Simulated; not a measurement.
# BSiNH (doublet): PBE, r2SCAN, PBE0, B3LYP, wB97M-V, B2PLYP, RPA-PBE over vertical spin and charge gaps, cc-pVTZ, part 2 of 3

Gaussian basis; cc-pVTZ, all electrons in the functionals, frozen cores in the correlation of double hybrids and RPA. Earlier steps stand in the parts before.

### 14 B3LYP, charge 0, doublet

in.yaml reads:

```yaml
crystal:
  periodic: [false, false, false]
  atoms:
    - {symbol: B, position_ang: [0.000000, -0.897712, 0.910090]}
    - {symbol: N, position_ang: [0.000000, 0.476424, 0.875935]}
    - {symbol: Si, position_ang: [0.000000, 0.061811, -0.840355]}
    - {symbol: H, position_ang: [0.000000, 1.285841, 1.482090]}
basis:
  gaussian: {orbitals: cc-pVTZ}
magnetization: {spin_polarized: true, initial_magnetization: 1}
hamiltonian: {xc: {name: B3LYP}}
```

Started as:

```
$ dft run in.yaml --threads 2 --pin off --events-out ev --progress --plain --max-ram 24576MiB --backend cuda --devices 0, --max-vram 18GiB
```

The program printed (excerpt; [...] marks lines left out):

```text
Functional definition: B3LYP
  name "B3LYP"
  cite "Stephens, Devlin, Chabalowski & Frisch, J. Phys. Chem. 98, 11623 (1994) doi:10.1021/j100096a001"
  cite "Becke, Phys. Rev. A 38, 3098 (1988) doi:10.1103/PhysRevA.38.3098"
  cite "Lee, Yang & Parr, Phys. Rev. B 37, 785 (1988) doi:10.1103/PhysRevB.37.785"
  cite "Vosko, Wilk & Nusair, Can. J. Phys. 58, 1200 (1980) doi:10.1139/p80-159"
[...]
731 factors; their error is unknown
[...]
mean field -10059.06119368 eV, -369.6636805910 hartree, gradient 5.4e-5 eV, S^2 0.758062; 2 other end points of the search recorded, 0 dependent functions left out
reference -10059.06138106 eV, -369.6636874773 hartree; 14, 13 occupied and 94, 95 virtual orbitals, 731 factors
Total energy: -10059.06138106 eV, -369.6636874773 hartree
```

It took 6 s on 1 × H100 (card shared with other runs) with 2 threads of AMD EPYC 7R13, shared host; peak host memory 0.79 GiB.

From the report: ⟨S²⟩ of the determinant 0.758 (pure doublet: 0.75).

### 15 B3LYP, charge 0, quartet

Edit in.yaml of step 14 so:

```diff
@@ -9,3 +9,3 @@
   gaussian: {orbitals: cc-pVTZ}
-magnetization: {spin_polarized: true, initial_magnetization: 1}
+magnetization: {spin_polarized: true, initial_magnetization: 3}
 hamiltonian: {xc: {name: B3LYP}}
```

Same command.

The program printed (excerpt; [...] marks lines left out):

```text
Functional definition: B3LYP
  name "B3LYP"
  cite "Stephens, Devlin, Chabalowski & Frisch, J. Phys. Chem. 98, 11623 (1994) doi:10.1021/j100096a001"
  cite "Becke, Phys. Rev. A 38, 3098 (1988) doi:10.1103/PhysRevA.38.3098"
  cite "Lee, Yang & Parr, Phys. Rev. B 37, 785 (1988) doi:10.1103/PhysRevB.37.785"
  cite "Vosko, Wilk & Nusair, Can. J. Phys. 58, 1200 (1980) doi:10.1139/p80-159"
[...]
731 factors; their error is unknown
[...]
mean field -10056.80003657 eV, -369.5805845999 hartree, gradient 2.8e-5 eV, S^2 3.756909; 0 other end points of the search recorded, 0 dependent functions left out
reference -10056.80022844 eV, -369.5805916513 hartree; 15, 12 occupied and 93, 96 virtual orbitals, 731 factors
Total energy: -10056.80022844 eV, -369.5805916513 hartree
```

Run time: 4 s. Hardware: 1 × H100 (card shared with other runs) with 2 threads of AMD EPYC 7R13, shared host; peak host memory 0.78 GiB.

From the report: ⟨S²⟩ of the determinant 3.757 (pure quartet: 3.75).

From charge 0, doublet: +218.2 kJ/mol.

### 16 B3LYP, charge 1, singlet

Edit in.yaml of step 15 so:

```diff
@@ -9,3 +9,4 @@
   gaussian: {orbitals: cc-pVTZ}
-magnetization: {spin_polarized: true, initial_magnetization: 3}
+total_charge: 1
+magnetization: {spin_polarized: true, initial_magnetization: 0}
 hamiltonian: {xc: {name: B3LYP}}
```

Started as:

```
$ dft run in.yaml --threads 1 --pin off --events-out ev --progress --plain --max-ram 4096MiB --backend cpu
```

The program printed (excerpt; [...] marks lines left out):

```text
Functional definition: B3LYP
  name "B3LYP"
  cite "Stephens, Devlin, Chabalowski & Frisch, J. Phys. Chem. 98, 11623 (1994) doi:10.1021/j100096a001"
  cite "Becke, Phys. Rev. A 38, 3098 (1988) doi:10.1103/PhysRevA.38.3098"
  cite "Lee, Yang & Parr, Phys. Rev. B 37, 785 (1988) doi:10.1103/PhysRevB.37.785"
  cite "Vosko, Wilk & Nusair, Can. J. Phys. 58, 1200 (1980) doi:10.1139/p80-159"
[...]
731 factors; their error is unknown
[...]
mean field -10051.21455647 eV, -369.3753219923 hartree, gradient 1.7e-5 eV, S^2 0.157212; 3 other end points of the search recorded, 0 dependent functions left out
reference -10051.21475271 eV, -369.3753292039 hartree; 13, 13 occupied and 95, 95 virtual orbitals, 731 factors
Total energy: -10051.21475271 eV, -369.3753292039 hartree
```

It took 8.5 s on 1 thread of AMD EPYC 7R13, shared host; peak memory 0.28 GiB.

From the report: ⟨S²⟩ of the determinant 0.157 (pure singlet: 0.00).

From charge 0, doublet: +757.1 kJ/mol.

### 17 B3LYP, charge 1, triplet

Edit in.yaml of step 16 so:

```diff
@@ -10,3 +10,3 @@
 total_charge: 1
-magnetization: {spin_polarized: true, initial_magnetization: 0}
+magnetization: {spin_polarized: true, initial_magnetization: 2}
 hamiltonian: {xc: {name: B3LYP}}
```

Started as:

```
$ dft run in.yaml --threads 2 --pin off --events-out ev --progress --plain --max-ram 24576MiB --backend cuda --devices 0, --max-vram 18GiB
```

The program printed (excerpt; [...] marks lines left out):

```text
Functional definition: B3LYP
  name "B3LYP"
  cite "Stephens, Devlin, Chabalowski & Frisch, J. Phys. Chem. 98, 11623 (1994) doi:10.1021/j100096a001"
  cite "Becke, Phys. Rev. A 38, 3098 (1988) doi:10.1103/PhysRevA.38.3098"
  cite "Lee, Yang & Parr, Phys. Rev. B 37, 785 (1988) doi:10.1103/PhysRevB.37.785"
  cite "Vosko, Wilk & Nusair, Can. J. Phys. 58, 1200 (1980) doi:10.1139/p80-159"
[...]
731 factors; their error is unknown
[...]
mean field -10050.34728733 eV, -369.3434504394 hartree, gradient 5.6e-5 eV, S^2 2.010486; 0 other end points of the search recorded, 0 dependent functions left out
reference -10050.34748458 eV, -369.3434576880 hartree; 14, 12 occupied and 94, 96 virtual orbitals, 731 factors
Total energy: -10050.34748458 eV, -369.3434576880 hartree
```

It took 4.7 s on 1 × H100 (card shared with other runs) with 2 threads of AMD EPYC 7R13, shared host; peak host memory 0.79 GiB.

From the report: ⟨S²⟩ of the determinant 2.010 (pure triplet: 2.00).

From charge 0, doublet: +840.8 kJ/mol.

### 18 wB97M-V, charge 0, doublet

Edit in.yaml of step 17 so:

```diff
@@ -9,4 +9,4 @@
   gaussian: {orbitals: cc-pVTZ}
-total_charge: 1
-magnetization: {spin_polarized: true, initial_magnetization: 2}
-hamiltonian: {xc: {name: B3LYP}}
+magnetization: {spin_polarized: true, initial_magnetization: 1}
+hamiltonian: {xc: {name: wB97M-V}}
+output: {orbitals: {seedname: orbitals}}
```

Launched as before.

The program printed (excerpt; [...] marks lines left out):

```text
Functional definition: wB97M-V
  name "wB97M-V"
  cite "Mardirossian & Head-Gordon, J. Chem. Phys. 144, 214110 (2016) doi:10.1063/1.4952647"
  cite "Becke, J. Chem. Phys. 107, 8554 (1997) doi:10.1063/1.475007"
  cite "Vydrov & Van Voorhis, J. Chem. Phys. 133, 244103 (2010) doi:10.1063/1.3521275"
  # Of w^i u^j: cxij and so on, Table III.
[...]
  gx(w, u) = 1 - cx + cx01*u + cx10*w
[...]
      + integral(e_c_pw_mod_opposite_spin*gos(b97_w_opposite, b97_u_opposite)) + vv10(b, c)
731 factors; their error is unknown
139 factors; integrals over basis functions are off by at most 5.6e-5 eV
[...]
mean field -10057.25978561 eV, -369.5974800657 hartree, gradient 4.6e-5 eV, S^2 0.756650; 0 other end points of the search recorded, 0 dependent functions left out
reference -10057.25981936 eV, -369.5974813058 hartree; 14, 13 occupied and 94, 95 virtual orbitals, 731 factors
Total energy: -10057.25981936 eV, -369.5974813058 hartree
```

It took 11 s on 1 × H100 (card shared with other runs) with 2 threads of AMD EPYC 7R13, shared host; peak host memory 0.85 GiB.

From the report: ⟨S²⟩ of the determinant 0.757 (pure doublet: 0.75).

### 19 wB97M-V, charge 0, quartet

Edit in.yaml of step 18 so:

```diff
@@ -9,4 +9,4 @@
   gaussian: {orbitals: cc-pVTZ}
-magnetization: {spin_polarized: true, initial_magnetization: 1}
+magnetization: {spin_polarized: true, initial_magnetization: 3}
 hamiltonian: {xc: {name: wB97M-V}}
-output: {orbitals: {seedname: orbitals}}
+output: {forces: true, orbitals: {seedname: orbitals}}
```

Launched as before.

The program printed:

```text
Functional definition: wB97M-V
  name "wB97M-V"
  cite "Mardirossian & Head-Gordon, J. Chem. Phys. 144, 214110 (2016) doi:10.1063/1.4952647"
  cite "Becke, J. Chem. Phys. 107, 8554 (1997) doi:10.1063/1.475007"
  cite "Vydrov & Van Voorhis, J. Chem. Phys. 133, 244103 (2010) doi:10.1063/1.3521275"
  # Of w^i u^j: cxij and so on, Table III.
  parameter omega = 0.3/bohr
  parameter cx = 0.15
  parameter cx01 = 1.007
  parameter cx10 = 0.259
  parameter css00 = 0.443
  parameter css04 = -1.437
  parameter css10 = -4.535
  parameter css20 = -3.390
  parameter css43 = 4.278
  parameter cos00 = 1.000
  parameter cos10 = 1.358
  parameter cos20 = 2.924
  parameter cos21 = -8.812
  parameter cos60 = -1.390
  parameter cos61 = 9.142
  parameter b = 6.0
  parameter c = 0.01
  gx(w, u) = 1 - cx + cx01*u + cx10*w
  gss(w, u) = css00 + css04*u^4 + css10*w + css20*w^2 + css43*w^4*u^3
  gos(w, u) = cos00 + cos10*w + (cos20 + cos21*u)*w^2 + (cos60 + cos61*u)*w^6
  exchange = spin_sum(e_x_unif_sr(omega)*gx(b97_w, b97_u_x)) + cx*exact_x_sr(omega) + exact_x_lr(omega)
  correlation = spin_sum(e_c_pw_mod_same_spin*gss(b97_w, b97_u_same))
      + integral(e_c_pw_mod_opposite_spin*gos(b97_w_opposite, b97_u_opposite)) + vv10(b, c)
731 factors; their error is unknown
139 factors; integrals over basis functions are off by at most 5.6e-5 eV
mean field evaluation 1: about -10049.4181 eV, gradient 3.6e1 eV
mean field evaluation 2: about -10046.4267 eV, gradient 4.3e1 eV
mean field evaluation 4: about -10054.7011 eV, gradient 1.4e0 eV
mean field evaluation 8: about -10054.7822 eV, gradient 1.1e-1 eV
mean field evaluation 16: about -10054.7936 eV, gradient 4.5e-3 eV
mean field -10054.79360824 eV, -369.5068497189 hartree, gradient 8.5e-5 eV, S^2 3.756128; 2 other end points of the search recorded, 0 dependent functions left out
the calculation of the forces begins
reference -10054.79364157 eV, -369.5068509438 hartree; 15, 12 occupied and 93, 96 virtual orbitals, 731 factors
Total energy: -10054.79364157 eV, -369.5068509438 hartree
Atom 0 at     0.000000    -0.897712     0.910090 Å, force     0.000000     0.448334     0.431489 eV/Å
Atom 1 at     0.000000     0.476424     0.875935 Å, force    -0.000000     0.242509     0.804021 eV/Å
Atom 2 at     0.000000     0.061811    -0.840355 Å, force     0.000000    -0.274434    -1.492521 eV/Å
Atom 3 at     0.000000     1.285841     1.482090 Å, force     0.000000    -0.416409     0.257011 eV/Å
Dipole moment:     0.000000     0.308934     0.238479 e Å
```

Run time: 4.8 s. Hardware: 1 × H100 (card shared with other runs) with 2 threads of AMD EPYC 7R13, shared host; peak host memory 0.85 GiB.

From the report: ⟨S²⟩ of the determinant 3.756 (pure quartet: 3.75).

From charge 0, doublet: +237.9 kJ/mol.

### 20 wB97M-V, charge 1, singlet

Edit in.yaml of step 19 so:

```diff
@@ -9,3 +9,4 @@
   gaussian: {orbitals: cc-pVTZ}
-magnetization: {spin_polarized: true, initial_magnetization: 3}
+total_charge: 1
+magnetization: {spin_polarized: true, initial_magnetization: 0}
 hamiltonian: {xc: {name: wB97M-V}}
```

Started as:

```
$ dft run in.yaml --threads 1 --pin off --events-out ev --progress --plain --max-ram 4096MiB --backend cpu
```

The program printed (excerpt; [...] marks lines left out):

```text
Functional definition: wB97M-V
  name "wB97M-V"
  cite "Mardirossian & Head-Gordon, J. Chem. Phys. 144, 214110 (2016) doi:10.1063/1.4952647"
  cite "Becke, J. Chem. Phys. 107, 8554 (1997) doi:10.1063/1.475007"
  cite "Vydrov & Van Voorhis, J. Chem. Phys. 133, 244103 (2010) doi:10.1063/1.3521275"
  # Of w^i u^j: cxij and so on, Table III.
[...]
  gx(w, u) = 1 - cx + cx01*u + cx10*w
[...]
Total energy: -10049.68478174 eV, -369.3191038078 hartree
Atom 0 at     0.000000    -0.897712     0.910090 Å, force    -0.000000     2.214147     0.254358 eV/Å
Atom 1 at     0.000000     0.476424     0.875935 Å, force    -0.000000    -2.649112     1.757871 eV/Å
Atom 2 at     0.000000     0.061811    -0.840355 Å, force     0.000000    -0.028495    -1.947431 eV/Å
Atom 3 at     0.000000     1.285841     1.482090 Å, force     0.000000     0.463461    -0.064798 eV/Å
Dipole moment:     0.000000     0.170267     0.279099 e Å
```

Run time: 18 s. Hardware: 1 thread of AMD EPYC 7R13, shared host; peak memory 0.38 GiB.

From the report: ⟨S²⟩ of the determinant 0.000 (pure singlet: 0.00).

From charge 0, doublet: +730.9 kJ/mol.

### 21 wB97M-V, charge 1, triplet

Edit in.yaml of step 20 so:

```diff
@@ -10,3 +10,3 @@
 total_charge: 1
-magnetization: {spin_polarized: true, initial_magnetization: 0}
+magnetization: {spin_polarized: true, initial_magnetization: 2}
 hamiltonian: {xc: {name: wB97M-V}}
```

Started as:

```
$ dft run in.yaml --threads 2 --pin off --events-out ev --progress --plain --max-ram 24576MiB --backend cuda --devices 0, --max-vram 18GiB
```

The program printed:

```text
Functional definition: wB97M-V
  name "wB97M-V"
  cite "Mardirossian & Head-Gordon, J. Chem. Phys. 144, 214110 (2016) doi:10.1063/1.4952647"
  cite "Becke, J. Chem. Phys. 107, 8554 (1997) doi:10.1063/1.475007"
  cite "Vydrov & Van Voorhis, J. Chem. Phys. 133, 244103 (2010) doi:10.1063/1.3521275"
  # Of w^i u^j: cxij and so on, Table III.
  parameter omega = 0.3/bohr
  parameter cx = 0.15
  parameter cx01 = 1.007
  parameter cx10 = 0.259
  parameter css00 = 0.443
  parameter css04 = -1.437
  parameter css10 = -4.535
  parameter css20 = -3.390
  parameter css43 = 4.278
  parameter cos00 = 1.000
  parameter cos10 = 1.358
  parameter cos20 = 2.924
  parameter cos21 = -8.812
  parameter cos60 = -1.390
  parameter cos61 = 9.142
  parameter b = 6.0
  parameter c = 0.01
  gx(w, u) = 1 - cx + cx01*u + cx10*w
  gss(w, u) = css00 + css04*u^4 + css10*w + css20*w^2 + css43*w^4*u^3
  gos(w, u) = cos00 + cos10*w + (cos20 + cos21*u)*w^2 + (cos60 + cos61*u)*w^6
  exchange = spin_sum(e_x_unif_sr(omega)*gx(b97_w, b97_u_x)) + cx*exact_x_sr(omega) + exact_x_lr(omega)
  correlation = spin_sum(e_c_pw_mod_same_spin*gss(b97_w, b97_u_same))
      + integral(e_c_pw_mod_opposite_spin*gos(b97_w_opposite, b97_u_opposite)) + vv10(b, c)
731 factors; their error is unknown
139 factors; integrals over basis functions are off by at most 5.6e-5 eV
mean field evaluation 1: about -10032.9440 eV, gradient 6.2e1 eV
mean field evaluation 2: about -10009.7697 eV, gradient 8.5e1 eV
mean field evaluation 4: about -10048.4374 eV, gradient 2.5e0 eV
mean field evaluation 8: about -10048.5545 eV, gradient 1.5e-1 eV
mean field evaluation 16: about -10048.5662 eV, gradient 7.0e-4 eV
mean field -10048.56615056 eV, -369.2779948703 hartree, gradient 5.8e-5 eV, S^2 2.009240; 0 other end points of the search recorded, 0 dependent functions left out
the calculation of the forces begins
reference -10048.56618674 eV, -369.2779961998 hartree; 14, 12 occupied and 94, 96 virtual orbitals, 731 factors
Total energy: -10048.56618674 eV, -369.2779961998 hartree
Atom 0 at     0.000000    -0.897712     0.910090 Å, force     0.000000    -0.291036     1.587899 eV/Å
Atom 1 at     0.000000     0.476424     0.875935 Å, force    -0.000000    -0.589147    -2.097805 eV/Å
Atom 2 at     0.000000     0.061811    -0.840355 Å, force     0.000000     0.965494    -0.041290 eV/Å
Atom 3 at     0.000000     1.285841     1.482090 Å, force     0.000000    -0.085312     0.551196 eV/Å
Dipole moment:     0.000000     0.158427    -0.090544 e Å
```

Run time: 6.5 s. Hardware: 1 × H100 (card shared with other runs) with 2 threads of AMD EPYC 7R13, shared host; peak host memory 0.85 GiB.

From the report: ⟨S²⟩ of the determinant 2.009 (pure triplet: 2.00).

From charge 0, doublet: +838.8 kJ/mol.

### 22 B2PLYP, charge 0, doublet

Edit in.yaml of step 21 so:

```diff
@@ -9,5 +9,4 @@
   gaussian: {orbitals: cc-pVTZ}
-total_charge: 1
-magnetization: {spin_polarized: true, initial_magnetization: 2}
-hamiltonian: {xc: {name: wB97M-V}}
-output: {forces: true, orbitals: {seedname: orbitals}}
+magnetization: {spin_polarized: true, initial_magnetization: 1}
+hamiltonian: {xc: {name: B2PLYP}}
+correlation: {electrons: outside_noble_gas}
```

The command is unchanged.

The program printed (excerpt; [...] marks lines left out):

```text
Functional definition: B2PLYP
  name "B2PLYP"
  cite "Grimme, J. Chem. Phys. 124, 034108 (2006) doi:10.1063/1.2148954"
  cite "Becke, Phys. Rev. A 38, 3098 (1988) doi:10.1103/PhysRevA.38.3098"
  cite "Lee, Yang & Parr, Phys. Rev. B 37, 785 (1988) doi:10.1103/PhysRevB.37.785"
[...]
647 factors; integrals over basis functions are off by at most 1.3e-3 eV
[...]
mean field -10049.99702846 eV, -369.3305786632 hartree, gradient 3.6e-6 eV, S^2 0.767380; 2 other end points of the search recorded, 0 dependent functions left out
7 core orbitals not correlated: weight in the atoms' cores, before any rotation towards them, 1.000 or more for the frozen orbitals, at most 0.000 for the correlated occupied ones
reference -10049.99714845 eV, -369.3305830729 hartree; 7, 6 occupied and 94, 95 virtual orbitals, 647 factors
second order -12.54896979 eV of doubles, -0.00000000 eV of singles
Total energy: -10053.38537030 eV, -369.4550979291 hartree
```

It took 7.5 s on 1 × H100 (card shared with other runs) with 2 threads of AMD EPYC 7R13, shared host; peak host memory 0.78 GiB.

From the report: ⟨S²⟩ of the determinant 0.767 (pure doublet: 0.75).

### 23 B2PLYP, charge 0, quartet

Edit in.yaml of step 22 so:

```diff
@@ -9,3 +9,3 @@
   gaussian: {orbitals: cc-pVTZ}
-magnetization: {spin_polarized: true, initial_magnetization: 1}
+magnetization: {spin_polarized: true, initial_magnetization: 3}
 hamiltonian: {xc: {name: B2PLYP}}
```

The command is unchanged.

The program printed (excerpt; [...] marks lines left out):

```text
Functional definition: B2PLYP
  name "B2PLYP"
  cite "Grimme, J. Chem. Phys. 124, 034108 (2006) doi:10.1063/1.2148954"
  cite "Becke, Phys. Rev. A 38, 3098 (1988) doi:10.1103/PhysRevA.38.3098"
  cite "Lee, Yang & Parr, Phys. Rev. B 37, 785 (1988) doi:10.1103/PhysRevB.37.785"
[...]
647 factors; integrals over basis functions are off by at most 1.3e-3 eV
[...]
mean field -10047.86972889 eV, -369.2524018459 hartree, gradient 9.6e-6 eV, S^2 3.765359; 2 other end points of the search recorded, 0 dependent functions left out
7 core orbitals not correlated: weight in the atoms' cores, before any rotation towards them, 1.000 or more for the frozen orbitals, at most 0.000 for the correlated occupied ones
reference -10047.86985097 eV, -369.2524063324 hartree; 8, 5 occupied and 93, 96 virtual orbitals, 647 factors
second order -12.06429483 eV of doubles, -0.00000000 eV of singles
Total energy: -10051.12721058 eV, -369.3721120900 hartree
```

Run time: 6 s. Hardware: 1 × H100 (card shared with other runs) with 2 threads of AMD EPYC 7R13, shared host; peak host memory 0.77 GiB.

From the report: ⟨S²⟩ of the determinant 3.765 (pure quartet: 3.75).

From charge 0, doublet: +217.9 kJ/mol.

### 24 B2PLYP, charge 1, singlet

Edit in.yaml of step 23 so:

```diff
@@ -9,3 +9,4 @@
   gaussian: {orbitals: cc-pVTZ}
-magnetization: {spin_polarized: true, initial_magnetization: 3}
+total_charge: 1
+magnetization: {spin_polarized: true, initial_magnetization: 0}
 hamiltonian: {xc: {name: B2PLYP}}
```

Started as:

```
$ dft run in.yaml --threads 1 --pin off --events-out ev --progress --plain --max-ram 4096MiB --backend cpu
```

The program printed (excerpt; [...] marks lines left out):

```text
Functional definition: B2PLYP
  name "B2PLYP"
  cite "Grimme, J. Chem. Phys. 124, 034108 (2006) doi:10.1063/1.2148954"
  cite "Becke, Phys. Rev. A 38, 3098 (1988) doi:10.1103/PhysRevA.38.3098"
  cite "Lee, Yang & Parr, Phys. Rev. B 37, 785 (1988) doi:10.1103/PhysRevB.37.785"
[...]
647 factors; integrals over basis functions are off by at most 1.3e-3 eV
[...]
mean field -10042.44556285 eV, -369.0530674205 hartree, gradient 2.8e-6 eV, S^2 0.412118; 6 other end points of the search recorded, 0 dependent functions left out
7 core orbitals not correlated: weight in the atoms' cores, before any rotation towards them, 1.000 or more for the frozen orbitals, at most 0.000 for the correlated occupied ones
reference -10042.44568646 eV, -369.0530719632 hartree; 6, 6 occupied and 95, 95 virtual orbitals, 647 factors
second order -11.66577319 eV of doubles, -0.00000000 eV of singles
Total energy: -10045.59544522 eV, -369.1688234627 hartree
```

Wall time 11 s (1 thread of AMD EPYC 7R13, shared host); peak memory 0.28 GiB.

From the report: ⟨S²⟩ of the determinant 0.412 (pure singlet: 0.00).

From charge 0, doublet: +751.6 kJ/mol.

### 25 B2PLYP, charge 1, triplet

Edit in.yaml of step 24 so:

```diff
@@ -10,3 +10,3 @@
 total_charge: 1
-magnetization: {spin_polarized: true, initial_magnetization: 0}
+magnetization: {spin_polarized: true, initial_magnetization: 2}
 hamiltonian: {xc: {name: B2PLYP}}
```

Started as:

```
$ dft run in.yaml --threads 2 --pin off --events-out ev --progress --plain --max-ram 24576MiB --backend cuda --devices 0, --max-vram 18GiB
```

The program printed (excerpt; [...] marks lines left out):

```text
Functional definition: B2PLYP
  name "B2PLYP"
  cite "Grimme, J. Chem. Phys. 124, 034108 (2006) doi:10.1063/1.2148954"
  cite "Becke, Phys. Rev. A 38, 3098 (1988) doi:10.1103/PhysRevA.38.3098"
  cite "Lee, Yang & Parr, Phys. Rev. B 37, 785 (1988) doi:10.1103/PhysRevB.37.785"
[...]
647 factors; integrals over basis functions are off by at most 1.3e-3 eV
[...]
mean field -10041.70745119 eV, -369.0259423175 hartree, gradient 1.5e-6 eV, S^2 2.021647; 1 other end points of the search recorded, 0 dependent functions left out
7 core orbitals not correlated: weight in the atoms' cores, before any rotation towards them, 1.000 or more for the frozen orbitals, at most 0.000 for the correlated occupied ones
reference -10041.70757587 eV, -369.0259468995 hartree; 7, 5 occupied and 94, 96 virtual orbitals, 647 factors
second order -11.33048832 eV of doubles, -0.00000000 eV of singles
Total energy: -10044.76680772 eV, -369.1383715962 hartree
```

Run time: 12 s. Hardware: 1 × H100 (card shared with other runs) with 2 threads of AMD EPYC 7R13, shared host; peak host memory 0.78 GiB.

From the report: ⟨S²⟩ of the determinant 2.022 (pure triplet: 2.00).

From charge 0, doublet: +831.6 kJ/mol.

(Continued in part 3 of 3.)
